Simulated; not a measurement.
# CH2Al (doublet): PBE, r2SCAN, PBE0, B3LYP, wB97M-V, B2PLYP, RPA-PBE over vertical spin and charge gaps, cc-pVDZ, part 2 of 3

Gaussian basis; cc-pVDZ, all electrons in the functionals, frozen cores in the correlation of double hybrids and RPA. The steps go on from the part before.

### Step 13. PBE0, charge 1, triplet

in.yaml

```yaml
crystal:
  periodic: [false, false, false]
  atoms:
    - {symbol: Al, position_ang: [0.000000, 0.000000, 0.541126]}
    - {symbol: C, position_ang: [0.000000, 0.000000, -1.428933]}
    - {symbol: H, position_ang: [0.000000, 1.405499, 1.270943]}
    - {symbol: H, position_ang: [0.000000, -1.405499, 1.270943]}
basis:
  gaussian: {orbitals: cc-pVDZ}
total_charge: 1
magnetization: {spin_polarized: true, initial_magnetization: 2}
hamiltonian: {xc: {name: PBE0}}
output: {orbitals: {seedname: orbitals}}
```

On the command line:

```bash
$ dft run in.yaml --threads 1 --pin off --events-out ev --progress --plain --max-ram 4096MiB --backend cpu
```

The log of the run, shortened:

```text
Functional definition: PBE0
  name "PBE0"
  cite "Adamo & Barone, J. Chem. Phys. 110, 6158 (1999) doi:10.1063/1.478522"
  cite "Perdew, Burke & Ernzerhof, Phys. Rev. Lett. 77, 3865 (1996) doi:10.1103/PhysRevLett.77.3865"
  parent pbe
[...]
399 factors; integrals over basis functions are off by at most 9.0e-4 eV
[...]
mean field -7646.39555776 eV, -280.9998538345 hartree, gradient 2.6e-5 eV, S^2 2.049891; 4 other end points of the search recorded, 0 dependent functions left out
reference -7646.39558635 eV, -280.9998548853 hartree; 11, 9 occupied and 31, 33 virtual orbitals, 399 factors
Total energy: -7646.39558635 eV, -280.9998548853 hartree
```

Run time: 1.6 s. Hardware: 1 thread of AMD EPYC 7R13, shared host.

From the report: ⟨S²⟩ of the determinant 2.050 (pure triplet: 2.00).

From charge 0, doublet: +9.188 eV.

### Step 14. B3LYP, charge 0, doublet

in.yaml: that of step 13 with these lines changed.

```diff
@@ -9,5 +9,3 @@
   gaussian: {orbitals: cc-pVDZ}
-total_charge: 1
-magnetization: {spin_polarized: true, initial_magnetization: 2}
-hamiltonian: {xc: {name: PBE0}}
-output: {orbitals: {seedname: orbitals}}
+magnetization: {spin_polarized: true, initial_magnetization: 1}
+hamiltonian: {xc: {name: B3LYP}}
```

The command is unchanged.

The log of the run, shortened:

```text
Functional definition: B3LYP
  name "B3LYP"
  cite "Stephens, Devlin, Chabalowski & Frisch, J. Phys. Chem. 98, 11623 (1994) doi:10.1021/j100096a001"
  cite "Becke, Phys. Rev. A 38, 3098 (1988) doi:10.1103/PhysRevA.38.3098"
  cite "Lee, Yang & Parr, Phys. Rev. B 37, 785 (1988) doi:10.1103/PhysRevB.37.785"
  cite "Vosko, Wilk & Nusair, Can. J. Phys. 58, 1200 (1980) doi:10.1139/p80-159"
[...]
399 factors; integrals over basis functions are off by at most 9.0e-4 eV
[...]
mean field -7660.84526372 eV, -281.5308707341 hartree, gradient 3.9e-6 eV, S^2 1.421775; 8 other end points of the search recorded, 0 dependent functions left out
reference -7660.84547821 eV, -281.5308786165 hartree; 11, 10 occupied and 31, 32 virtual orbitals, 399 factors
Total energy: -7660.84547821 eV, -281.5308786165 hartree
```

Wall time 3.6 s (1 thread of AMD EPYC 7R13, shared host).

From the report: ⟨S²⟩ of the determinant 1.422 (pure doublet: 0.75). The determinant is far from a pure spin state, so its energy mixes those of several spin states (harmless only where they are near-degenerate, as at dissociation).

### Step 15. B3LYP, charge 0, quartet

in.yaml: that of step 14 with these lines changed.

```diff
@@ -9,3 +9,3 @@
   gaussian: {orbitals: cc-pVDZ}
-magnetization: {spin_polarized: true, initial_magnetization: 1}
+magnetization: {spin_polarized: true, initial_magnetization: 3}
 hamiltonian: {xc: {name: B3LYP}}
```

Launched as before.

The log of the run, shortened:

```text
Functional definition: B3LYP
  name "B3LYP"
  cite "Stephens, Devlin, Chabalowski & Frisch, J. Phys. Chem. 98, 11623 (1994) doi:10.1021/j100096a001"
  cite "Becke, Phys. Rev. A 38, 3098 (1988) doi:10.1103/PhysRevA.38.3098"
  cite "Lee, Yang & Parr, Phys. Rev. B 37, 785 (1988) doi:10.1103/PhysRevB.37.785"
  cite "Vosko, Wilk & Nusair, Can. J. Phys. 58, 1200 (1980) doi:10.1139/p80-159"
[...]
399 factors; integrals over basis functions are off by at most 9.0e-4 eV
[...]
mean field -7661.13373493 eV, -281.5414718559 hartree, gradient 5.9e-5 eV, S^2 3.752660; 0 other end points of the search recorded, 0 dependent functions left out
reference -7661.13395346 eV, -281.5414798865 hartree; 12, 9 occupied and 30, 33 virtual orbitals, 399 factors
Total energy: -7661.13395346 eV, -281.5414798865 hartree
```

It took 1 s on 1 thread of AMD EPYC 7R13, shared host.

From the report: ⟨S²⟩ of the determinant 3.753 (pure quartet: 3.75).

From charge 0, doublet: -0.288 eV.

### Step 16. B3LYP, charge 1, singlet

in.yaml: that of step 15 with these lines changed.

```diff
@@ -9,3 +9,4 @@
   gaussian: {orbitals: cc-pVDZ}
-magnetization: {spin_polarized: true, initial_magnetization: 3}
+total_charge: 1
+magnetization: {spin_polarized: true, initial_magnetization: 0}
 hamiltonian: {xc: {name: B3LYP}}
```

Same command.

The log of the run, shortened:

```text
Functional definition: B3LYP
  name "B3LYP"
  cite "Stephens, Devlin, Chabalowski & Frisch, J. Phys. Chem. 98, 11623 (1994) doi:10.1021/j100096a001"
  cite "Becke, Phys. Rev. A 38, 3098 (1988) doi:10.1103/PhysRevA.38.3098"
  cite "Lee, Yang & Parr, Phys. Rev. B 37, 785 (1988) doi:10.1103/PhysRevB.37.785"
  cite "Vosko, Wilk & Nusair, Can. J. Phys. 58, 1200 (1980) doi:10.1139/p80-159"
[...]
399 factors; integrals over basis functions are off by at most 9.0e-4 eV
[...]
mean field -7651.38252246 eV, -281.1831214070 hartree, gradient 4.3e-6 eV, S^2 0.893517; 7 other end points of the search recorded, 0 dependent functions left out
reference -7651.38274519 eV, -281.1831295922 hartree; 10, 10 occupied and 32, 32 virtual orbitals, 399 factors
Total energy: -7651.38274519 eV, -281.1831295922 hartree
```

It took 3.1 s on 1 thread of AMD EPYC 7R13, shared host.

From the report: ⟨S²⟩ of the determinant 0.894 (pure singlet: 0.00). The determinant is far from a pure spin state, so its energy mixes those of several spin states (harmless only where they are near-degenerate, as at dissociation).

From charge 0, doublet: +9.463 eV.

### Step 17. B3LYP, charge 1, triplet

in.yaml: that of step 16 with these lines changed.

```diff
@@ -10,3 +10,3 @@
 total_charge: 1
-magnetization: {spin_polarized: true, initial_magnetization: 0}
+magnetization: {spin_polarized: true, initial_magnetization: 2}
 hamiltonian: {xc: {name: B3LYP}}
```

Launched as before.

The log of the run, shortened:

```text
Functional definition: B3LYP
  name "B3LYP"
  cite "Stephens, Devlin, Chabalowski & Frisch, J. Phys. Chem. 98, 11623 (1994) doi:10.1021/j100096a001"
  cite "Becke, Phys. Rev. A 38, 3098 (1988) doi:10.1103/PhysRevA.38.3098"
  cite "Lee, Yang & Parr, Phys. Rev. B 37, 785 (1988) doi:10.1103/PhysRevB.37.785"
  cite "Vosko, Wilk & Nusair, Can. J. Phys. 58, 1200 (1980) doi:10.1139/p80-159"
[...]
399 factors; integrals over basis functions are off by at most 9.0e-4 eV
[...]
mean field -7651.65217815 eV, -281.1930310709 hartree, gradient 1.4e-5 eV, S^2 2.028684; 4 other end points of the search recorded, 0 dependent functions left out
reference -7651.65240048 eV, -281.1930392412 hartree; 11, 9 occupied and 31, 33 virtual orbitals, 399 factors
Total energy: -7651.65240048 eV, -281.1930392412 hartree
```

Run time: 1.3 s. Hardware: 1 thread of AMD EPYC 7R13, shared host.

From the report: ⟨S²⟩ of the determinant 2.029 (pure triplet: 2.00).

From charge 0, doublet: +9.193 eV.

### Step 18. wB97M-V, charge 0, doublet

in.yaml: that of step 17 with these lines changed.

```diff
@@ -9,4 +9,4 @@
   gaussian: {orbitals: cc-pVDZ}
-total_charge: 1
-magnetization: {spin_polarized: true, initial_magnetization: 2}
-hamiltonian: {xc: {name: B3LYP}}
+magnetization: {spin_polarized: true, initial_magnetization: 1}
+hamiltonian: {xc: {name: wB97M-V}}
+output: {orbitals: {seedname: orbitals}}
```

Launched as before.

The log of the run, shortened:

```text
Functional definition: wB97M-V
  name "wB97M-V"
  cite "Mardirossian & Head-Gordon, J. Chem. Phys. 144, 214110 (2016) doi:10.1063/1.4952647"
  cite "Becke, J. Chem. Phys. 107, 8554 (1997) doi:10.1063/1.475007"
  cite "Vydrov & Van Voorhis, J. Chem. Phys. 133, 244103 (2010) doi:10.1063/1.3521275"
  # Of w^i u^j: cxij and so on, Table III.
[...]
  gx(w, u) = 1 - cx + cx01*u + cx10*w
[...]
399 factors; integrals over basis functions are off by at most 9.0e-4 eV
145 factors; integrals over basis functions are off by at most 1.5e-5 eV
[...]
mean field -7658.91567434 eV, -281.4599596326 hartree, gradient 1.3e-5 eV, S^2 1.148656; 8 other end points of the search recorded, 0 dependent functions left out
reference -7658.91571760 eV, -281.4599612224 hartree; 11, 10 occupied and 31, 32 virtual orbitals, 399 factors
Total energy: -7658.91571760 eV, -281.4599612224 hartree
```

Run time: 11 s. Hardware: 1 thread of AMD EPYC 7R13, shared host.

From the report: ⟨S²⟩ of the determinant 1.149 (pure doublet: 0.75).

### Step 19. wB97M-V, charge 0, quartet

in.yaml: that of step 18 with these lines changed.

```diff
@@ -9,3 +9,3 @@
   gaussian: {orbitals: cc-pVDZ}
-magnetization: {spin_polarized: true, initial_magnetization: 1}
+magnetization: {spin_polarized: true, initial_magnetization: 3}
 hamiltonian: {xc: {name: wB97M-V}}
```

The command is unchanged.

The log of the run, shortened:

```text
Functional definition: wB97M-V
  name "wB97M-V"
  cite "Mardirossian & Head-Gordon, J. Chem. Phys. 144, 214110 (2016) doi:10.1063/1.4952647"
  cite "Becke, J. Chem. Phys. 107, 8554 (1997) doi:10.1063/1.475007"
  cite "Vydrov & Van Voorhis, J. Chem. Phys. 133, 244103 (2010) doi:10.1063/1.3521275"
  # Of w^i u^j: cxij and so on, Table III.
[...]
  gx(w, u) = 1 - cx + cx01*u + cx10*w
[...]
399 factors; integrals over basis functions are off by at most 9.0e-4 eV
145 factors; integrals over basis functions are off by at most 1.5e-5 eV
[...]
mean field -7659.46395430 eV, -281.4801085492 hartree, gradient 3.0e-5 eV, S^2 3.752141; 0 other end points of the search recorded, 0 dependent functions left out
reference -7659.46399756 eV, -281.4801101390 hartree; 12, 9 occupied and 30, 33 virtual orbitals, 399 factors
Total energy: -7659.46399756 eV, -281.4801101390 hartree
```

Run time: 3.7 s. Hardware: 1 thread of AMD EPYC 7R13, shared host.

From the report: ⟨S²⟩ of the determinant 3.752 (pure quartet: 3.75).

From charge 0, doublet: -0.548 eV.

### Step 20. wB97M-V, charge 1, singlet

in.yaml: that of step 19 with these lines changed.

```diff
@@ -9,4 +9,5 @@
   gaussian: {orbitals: cc-pVDZ}
-magnetization: {spin_polarized: true, initial_magnetization: 3}
+total_charge: 1
+magnetization: {spin_polarized: true, initial_magnetization: 0}
 hamiltonian: {xc: {name: wB97M-V}}
-output: {orbitals: {seedname: orbitals}}
+output: {forces: true, orbitals: {seedname: orbitals}}
```

Same command.

The log of the run:

```text
Functional definition: wB97M-V
  name "wB97M-V"
  cite "Mardirossian & Head-Gordon, J. Chem. Phys. 144, 214110 (2016) doi:10.1063/1.4952647"
  cite "Becke, J. Chem. Phys. 107, 8554 (1997) doi:10.1063/1.475007"
  cite "Vydrov & Van Voorhis, J. Chem. Phys. 133, 244103 (2010) doi:10.1063/1.3521275"
  # Of w^i u^j: cxij and so on, Table III.
  parameter omega = 0.3/bohr
  parameter cx = 0.15
  parameter cx01 = 1.007
  parameter cx10 = 0.259
  parameter css00 = 0.443
  parameter css04 = -1.437
  parameter css10 = -4.535
  parameter css20 = -3.390
  parameter css43 = 4.278
  parameter cos00 = 1.000
  parameter cos10 = 1.358
  parameter cos20 = 2.924
  parameter cos21 = -8.812
  parameter cos60 = -1.390
  parameter cos61 = 9.142
  parameter b = 6.0
  parameter c = 0.01
  gx(w, u) = 1 - cx + cx01*u + cx10*w
  gss(w, u) = css00 + css04*u^4 + css10*w + css20*w^2 + css43*w^4*u^3
  gos(w, u) = cos00 + cos10*w + (cos20 + cos21*u)*w^2 + (cos60 + cos61*u)*w^6
  exchange = spin_sum(e_x_unif_sr(omega)*gx(b97_w, b97_u_x)) + cx*exact_x_sr(omega) + exact_x_lr(omega)
  correlation = spin_sum(e_c_pw_mod_same_spin*gss(b97_w, b97_u_same))
      + integral(e_c_pw_mod_opposite_spin*gos(b97_w_opposite, b97_u_opposite)) + vv10(b, c)
399 factors; integrals over basis functions are off by at most 9.0e-4 eV
145 factors; integrals over basis functions are off by at most 1.5e-5 eV
mean field evaluation 1: about -7648.8129 eV, gradient 5.9e0 eV
mean field evaluation 2: about -7649.0975 eV, gradient 1.3e0 eV
mean field evaluation 4: about -7649.1376 eV, gradient 4.7e-1 eV
mean field evaluation 8: about -7649.1411 eV, gradient 1.8e-2 eV
mean field evaluation 16: about -7649.2278 eV, gradient 6.1e-1 eV
mean field evaluation 32: about -7649.2332 eV, gradient 1.9e-1 eV
mean field evaluation 64: about -7649.4320 eV, gradient 1.1e-5 eV
mean field -7649.43196216 eV, -281.1114396382 hartree, gradient 1.1e-5 eV, S^2 0.786903; 7 other end points of the search recorded, 0 dependent functions left out
the calculation of the forces begins
reference -7649.43200557 eV, -281.1114412335 hartree; 10, 10 occupied and 32, 32 virtual orbitals, 399 factors
Total energy: -7649.43200557 eV, -281.1114412335 hartree
Atom 0 at     0.000000     0.000000     0.541126 Å, force    -0.000000    -0.000000     3.004152 eV/Å
Atom 1 at     0.000000     0.000000    -1.428933 Å, force     0.000000     0.000000    -1.887735 eV/Å
Atom 2 at     0.000000     1.405499     1.270943 Å, force     0.000000     0.081167    -0.558209 eV/Å
Atom 3 at     0.000000    -1.405499     1.270943 Å, force     0.000000    -0.081167    -0.558209 eV/Å
Dipole moment:    -0.000000     0.000000    -0.270555 e Å
```

Wall time 12 s (1 thread of AMD EPYC 7R13, shared host).

From the report: ⟨S²⟩ of the determinant 0.787 (pure singlet: 0.00). The determinant is far from a pure spin state, so its energy mixes those of several spin states (harmless only where they are near-degenerate, as at dissociation).

From charge 0, doublet: +9.484 eV.

### Step 21. wB97M-V, charge 1, triplet

in.yaml: that of step 20 with these lines changed.

```diff
@@ -10,4 +10,4 @@
 total_charge: 1
-magnetization: {spin_polarized: true, initial_magnetization: 0}
+magnetization: {spin_polarized: true, initial_magnetization: 2}
 hamiltonian: {xc: {name: wB97M-V}}
-output: {forces: true, orbitals: {seedname: orbitals}}
+output: {orbitals: {seedname: orbitals}}
```

Launched as before.

The log of the run, shortened:

```text
Functional definition: wB97M-V
  name "wB97M-V"
  cite "Mardirossian & Head-Gordon, J. Chem. Phys. 144, 214110 (2016) doi:10.1063/1.4952647"
  cite "Becke, J. Chem. Phys. 107, 8554 (1997) doi:10.1063/1.475007"
  cite "Vydrov & Van Voorhis, J. Chem. Phys. 133, 244103 (2010) doi:10.1063/1.3521275"
  # Of w^i u^j: cxij and so on, Table III.
[...]
  gx(w, u) = 1 - cx + cx01*u + cx10*w
[...]
399 factors; integrals over basis functions are off by at most 9.0e-4 eV
145 factors; integrals over basis functions are off by at most 1.5e-5 eV
[...]
mean field -7649.88537220 eV, -281.1281021499 hartree, gradient 2.5e-5 eV, S^2 2.018697; 4 other end points of the search recorded, 0 dependent functions left out
reference -7649.88541529 eV, -281.1281037334 hartree; 11, 9 occupied and 31, 33 virtual orbitals, 399 factors
Total energy: -7649.88541529 eV, -281.1281037334 hartree
```

Wall time 5.5 s (1 thread of AMD EPYC 7R13, shared host).

From the report: ⟨S²⟩ of the determinant 2.019 (pure triplet: 2.00).

From charge 0, doublet: +9.030 eV.

### Step 22. B2PLYP, charge 0, doublet

in.yaml: that of step 21 with these lines changed.

```diff
@@ -9,5 +9,4 @@
   gaussian: {orbitals: cc-pVDZ}
-total_charge: 1
-magnetization: {spin_polarized: true, initial_magnetization: 2}
-hamiltonian: {xc: {name: wB97M-V}}
-output: {orbitals: {seedname: orbitals}}
+magnetization: {spin_polarized: true, initial_magnetization: 1}
+hamiltonian: {xc: {name: B2PLYP}}
+correlation: {electrons: outside_noble_gas}
```

Same command.

The log of the run, shortened:

```text
Functional definition: B2PLYP
  name "B2PLYP"
  cite "Grimme, J. Chem. Phys. 124, 034108 (2006) doi:10.1063/1.2148954"
  cite "Becke, Phys. Rev. A 38, 3098 (1988) doi:10.1103/PhysRevA.38.3098"
  cite "Lee, Yang & Parr, Phys. Rev. B 37, 785 (1988) doi:10.1103/PhysRevB.37.785"
[...]
399 factors; integrals over basis functions are off by at most 9.0e-4 eV
[...]
mean field -7654.45372917 eV, -281.2959861720 hartree, gradient 8.4e-6 eV, S^2 1.479389; 7 other end points of the search recorded, 0 dependent functions left out
6 core orbitals not correlated: weight in the atoms' cores, before any rotation towards them, 1.000 or more for the frozen orbitals, at most 0.000 for the correlated occupied ones
reference -7654.45386360 eV, -281.2959911120 hartree; 5, 4 occupied and 31, 32 virtual orbitals, 399 factors
second order -4.33087202 eV of doubles, -0.00000000 eV of singles
Total energy: -7655.62319904 eV, -281.3389633970 hartree
```

It took 4.3 s on 1 thread of AMD EPYC 7R13, shared host.

From the report: ⟨S²⟩ of the determinant 1.479 (pure doublet: 0.75). The determinant is far from a pure spin state, so its energy mixes those of several spin states (harmless only where they are near-degenerate, as at dissociation).

### Step 23. B2PLYP, charge 0, quartet

in.yaml: that of step 22 with these lines changed.

```diff
@@ -9,3 +9,3 @@
   gaussian: {orbitals: cc-pVDZ}
-magnetization: {spin_polarized: true, initial_magnetization: 1}
+magnetization: {spin_polarized: true, initial_magnetization: 3}
 hamiltonian: {xc: {name: B2PLYP}}
```

Launched as before.

The log of the run, shortened:

```text
Functional definition: B2PLYP
  name "B2PLYP"
  cite "Grimme, J. Chem. Phys. 124, 034108 (2006) doi:10.1063/1.2148954"
  cite "Becke, Phys. Rev. A 38, 3098 (1988) doi:10.1103/PhysRevA.38.3098"
  cite "Lee, Yang & Parr, Phys. Rev. B 37, 785 (1988) doi:10.1103/PhysRevB.37.785"
[...]
399 factors; integrals over basis functions are off by at most 9.0e-4 eV
[...]
mean field -7654.90915955 eV, -281.3127229296 hartree, gradient 1.8e-6 eV, S^2 3.753270; 0 other end points of the search recorded, 0 dependent functions left out
6 core orbitals not correlated: weight in the atoms' cores, before any rotation towards them, 1.000 or more for the frozen orbitals, at most 0.000 for the correlated occupied ones
reference -7654.90929625 eV, -281.3127279532 hartree; 6, 3 occupied and 30, 33 virtual orbitals, 399 factors
second order -4.27516031 eV of doubles, -0.00000000 eV of singles
Total energy: -7656.06358953 eV, -281.3551474489 hartree
```

It took 1.1 s on 1 thread of AMD EPYC 7R13, shared host.

From the report: ⟨S²⟩ of the determinant 3.753 (pure quartet: 3.75).

From charge 0, doublet: -0.440 eV.

### Step 24. B2PLYP, charge 1, singlet

in.yaml: that of step 23 with these lines changed.

```diff
@@ -9,3 +9,4 @@
   gaussian: {orbitals: cc-pVDZ}
-magnetization: {spin_polarized: true, initial_magnetization: 3}
+total_charge: 1
+magnetization: {spin_polarized: true, initial_magnetization: 0}
 hamiltonian: {xc: {name: B2PLYP}}
```

Same command.

The log of the run, shortened:

```text
Functional definition: B2PLYP
  name "B2PLYP"
  cite "Grimme, J. Chem. Phys. 124, 034108 (2006) doi:10.1063/1.2148954"
  cite "Becke, Phys. Rev. A 38, 3098 (1988) doi:10.1103/PhysRevA.38.3098"
  cite "Lee, Yang & Parr, Phys. Rev. B 37, 785 (1988) doi:10.1103/PhysRevB.37.785"
[...]
399 factors; integrals over basis functions are off by at most 9.0e-4 eV
[...]
mean field -7645.17523467 eV, -280.9550077882 hartree, gradient 2.9e-6 eV, S^2 0.909093; 10 other end points of the search recorded, 0 dependent functions left out
6 core orbitals not correlated: weight in the atoms' cores, before any rotation towards them, 1.000 or more for the frozen orbitals, at most 0.000 for the correlated occupied ones
reference -7645.17537584 eV, -280.9550129761 hartree; 4, 4 occupied and 32, 32 virtual orbitals, 399 factors
second order -3.91184933 eV of doubles, -0.00000000 eV of singles
Total energy: -7646.23157516 eV, -280.9938275851 hartree
```

It took 4.4 s on 1 thread of AMD EPYC 7R13, shared host.

From the report: ⟨S²⟩ of the determinant 0.909 (pure singlet: 0.00). The determinant is far from a pure spin state, so its energy mixes those of several spin states (harmless only where they are near-degenerate, as at dissociation).

From charge 0, doublet: +9.392 eV.

### Step 25. B2PLYP, charge 1, triplet

in.yaml: that of step 24 with these lines changed.

```diff
@@ -10,3 +10,3 @@
 total_charge: 1
-magnetization: {spin_polarized: true, initial_magnetization: 0}
+magnetization: {spin_polarized: true, initial_magnetization: 2}
 hamiltonian: {xc: {name: B2PLYP}}
```

The command is unchanged.

The log of the run, shortened:

```text
Functional definition: B2PLYP
  name "B2PLYP"
  cite "Grimme, J. Chem. Phys. 124, 034108 (2006) doi:10.1063/1.2148954"
  cite "Becke, Phys. Rev. A 38, 3098 (1988) doi:10.1103/PhysRevA.38.3098"
  cite "Lee, Yang & Parr, Phys. Rev. B 37, 785 (1988) doi:10.1103/PhysRevB.37.785"
[...]
399 factors; integrals over basis functions are off by at most 9.0e-4 eV
[...]
mean field -7645.51896670 eV, -280.9676397075 hartree, gradient 2.6e-6 eV, S^2 2.006671; 4 other end points of the search recorded, 0 dependent functions left out
6 core orbitals not correlated: weight in the atoms' cores, before any rotation towards them, 1.000 or more for the frozen orbitals, at most 0.000 for the correlated occupied ones
reference -7645.51910725 eV, -280.9676448723 hartree; 5, 3 occupied and 31, 33 virtual orbitals, 399 factors
second order -3.92539101 eV of doubles, -0.00000000 eV of singles
Total energy: -7646.57896282 eV, -281.0065938463 hartree
```

Wall time 1.9 s (1 thread of AMD EPYC 7R13, shared host).

From the report: ⟨S²⟩ of the determinant 2.007 (pure triplet: 2.00).

From charge 0, doublet: +9.044 eV.

### Step 26. RPA-PBE, charge 0, doublet

in.yaml: that of step 25 with these lines changed.

```diff
@@ -9,5 +9,4 @@
   gaussian: {orbitals: cc-pVDZ}
-total_charge: 1
-magnetization: {spin_polarized: true, initial_magnetization: 2}
-hamiltonian: {xc: {name: B2PLYP}}
-correlation: {electrons: outside_noble_gas}
+magnetization: {spin_polarized: true, initial_magnetization: 1}
+hamiltonian: {xc: {name: PBE}}
+correlation: {method: rpa, electrons: outside_noble_gas}
```

The command is unchanged.

The log of the run, shortened:

```text
Functional definition: PBE
  name "PBE"
  cite "Perdew, Burke & Ernzerhof, Phys. Rev. Lett. 77, 3865 (1996) doi:10.1103/PhysRevLett.77.3865"
  parent pbe
[...]
399 factors; integrals over basis functions are off by at most 9.0e-4 eV
[...]
mean field -7654.67274185 eV, -281.3040347395 hartree, gradient 5.7e-6 eV, S^2 1.462497; 18 other end points of the search recorded, 0 dependent functions left out
6 core orbitals not correlated: weight in the atoms' cores, before any rotation towards them, 1.000 or more for the frozen orbitals, at most 0.000 for the correlated occupied ones
reference -7639.65606696 eV, -280.7521821159 hartree; 5, 4 occupied and 31, 32 virtual orbitals, 399 factors
Total energy: -7647.83353215 eV, -281.0526984187 hartree
```

Run time: 8.5 s. Hardware: 1 thread of AMD EPYC 7R13, shared host.

From the report: ⟨S²⟩ of the determinant 1.462 (pure doublet: 0.75). The determinant is far from a pure spin state, so its energy mixes those of several spin states (harmless only where they are near-degenerate, as at dissociation).

(Part 2 of 3 ends here.)
